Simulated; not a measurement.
For rock-salt NaI, PBEsol+SOC (plane waves, PAW) gives:

```
Property                          Result
------------------------------  --------
equilibrium lattice constant a   6.406 Å
bulk modulus                    16.9 GPa
band gap at the measured cell    3.17 eV
```

Problem. What does r²SCAN+SOC (plane waves, PAW) give for the same quantities?

Solution. 
- lattice constant a: 6.463 Å (rises by 0.9 %)
- bulk modulus: 17.1 GPa (is nearly the same)
- band gap at the measured cell: 4.10 eV (rises by 0.93 eV)

For comparison: lattice constant a 6.409 Å (measured, low temperature, no zero-point or thermal correction; as tabulated in Doll and Stoll (1998), arXiv:cond-mat/9801031); bulk modulus 17.9 GPa (measured, 4 K, not corrected to a static lattice; as tabulated in Doll and Stoll (1998), arXiv:cond-mat/9801031); band gap 5.9 eV (measured, temperature not stated, no zero-point or thermal correction; as tabulated in Abedi et al. (2022), arXiv:2211.14644).

Changes are worked out from the printed values.

Unless a cell is named, each level is at its own relaxed cell (PBEsol+SOC 32.87, r²SCAN+SOC 33.74 Å³/atom). The measured cell used for both gaps has 33.90 Å³/atom, and is larger than the low-temperature cell with a = 6.409 Å.

Density-functional gaps are differences of (generalised) Kohn–Sham levels.

The program's density-functional and Hartree–Fock values are scalar-relativistic unless marked +SOC, with PAW data made under PBE.
